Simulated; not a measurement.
# Rock-salt GdN, magnetic moment

Reference value: 6.88 μB (measured, low temperature, per rare-earth ion, low temperature; as tabulated in Natali et al. (2013), arXiv:1208.2410).

| level (code) | value (μB) | cell (Å³/atom) | difference (μB) |
|---|---|---|---|
| LDA | 6.83 | 14.54 | -0.05 |
| BLYP | 6.85 | 15.38 | -0.03 |
| PBE | 6.86 | 15.48 | -0.02 |
| PBEsol | 6.85 | 14.91 | -0.03 |
| RPBE | 6.87 | 15.38 | -0.01 |
| PBE-D3(BJ) | 6.86 | 15.05 | -0.02 |
| PBE-D4 | 6.86 | 15.07 | -0.02 |
| rVV10 | 6.86 | 15.70 | -0.02 |
| r²SCAN | 6.93 | 15.38 | +0.05 |
| B3LYP (VWN-RPA form) | 6.93 | 15.38 | +0.05 |
| PBE0 | 6.94 | 15.43 | +0.06 |
| r²SCAN0 | 6.97 | 15.38 | +0.09 |

The computed values are spin moments within a sphere about Gd, while the measured one is the magnetisation of the whole crystal per Gd, with the spin outside that sphere and on N. Differences this small therefore don't rank the levels. All levels give nearly the 7 μB of a half-filled 4f shell with parallel spins.

Computed moments are spin moments: for ferromagnetic elements the cell's total per atom, else within a sphere about the site; measured ones can hold an orbital part. Other magnetic orders were not compared. Spin-polarised runs: LDA (parallel moments), BLYP (parallel moments), PBE (parallel moments), PBEsol (parallel moments), RPBE (parallel moments), PBE-D3(BJ) (parallel moments), PBE-D4 (parallel moments), rVV10 (parallel moments), r²SCAN (parallel moments), B3LYP (VWN-RPA form) (parallel moments), PBE0 (parallel moments), r²SCAN0 (parallel moments). LDA, BLYP, PBE, PBEsol, RPBE, PBE-D3(BJ), PBE-D4, rVV10, r²SCAN: the 4f shell is treated without U or exact exchange, so its levels can be wrong even where the moment is close. Values are at the level's own relaxed cell; BLYP at the measured cell; RPBE at the measured cell; B3LYP (VWN-RPA form) at the measured cell; r²SCAN0 at the measured cell. Cutoffs and k meshes differ between the levels. The program's density-functional and Hartree–Fock values are scalar-relativistic unless marked +SOC, with PAW data made under PBE.

Differences are worked out from the printed values.

The program is a quantum-chemistry and plane-wave code.
